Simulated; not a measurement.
P:
```xyz
4
Lattice="1.6553 -5.6470 0.0000 1.6553 5.6470 0.0000 0.0000 0.0000 4.5659" Properties=species:S:1:pos:R:3 pbc="T T T"
P      1.6553     1.0605     2.6781
P      1.6553    -1.0605     1.8878
P      1.6553    -4.5865     4.1707
P      1.6553     4.5865     0.3952
```

Relaxed with PBE. Special points in fractions of this cell's reciprocal vectors: Γ (0.000, 0.000, 0.000); Y (-0.500, 0.500, 0.000); C0 (-0.271, 0.729, 0.000); Σ0 (0.271, 0.271, 0.000); Z (0.000, 0.000, 0.500); A0 (0.271, 0.271, 0.500); E0 (-0.271, 0.729, 0.500); T (-0.500, 0.500, 0.500); S (0.000, 0.500, 0.000); R (0.000, 0.500, 0.500).

Question: List the band energies nearest the valence-band maximum at these points for the unnamed program at the PBE level (PAW).

Answer: In eV from the valence-band maximum; about four levels below and three above (degenerate sets whole), none deeper than 8.9 eV; points with the same levels are listed once.

```
k                     below                above
--  -----------------------  -------------------
Γ   -3.80 -2.60 -2.30 -0.98       0.74 1.21 2.08
Y    -3.87 -2.18 -1.60 0.00       0.14 1.03 2.23
C0  -3.42 -3.20 -2.46 -2.30       0.74 0.92 1.34
Z   -3.01 -3.01 -1.52 -1.52  1.56 1.56 2.99 2.99
A0  -4.68 -4.68 -1.61 -1.61  1.86 1.86 3.37 3.37
T   -2.77 -2.77 -1.79 -1.79  1.54 1.54 2.57 2.57
S   -3.20 -3.20 -2.47 -2.47  0.76 0.76 1.55 1.55
R   -5.14 -5.14 -1.68 -1.68  1.81 1.81 3.47 3.47
```

Space group Cmce (black phosphorus). The PBE relaxation kept the symmetry of its start. The volume lies 12 % above the measured one (temperature not stated; as given in S. Appalakondaiah, G. Vaitheeswaran, S. Lebègue et al., Physical Review B (2012), arXiv:1211.3512). A crystal of weakly bound layers computed without a dispersion correction: the cell and the soft elastic constants depend strongly on that.

Potentials: the later of the program's two PAW sets.
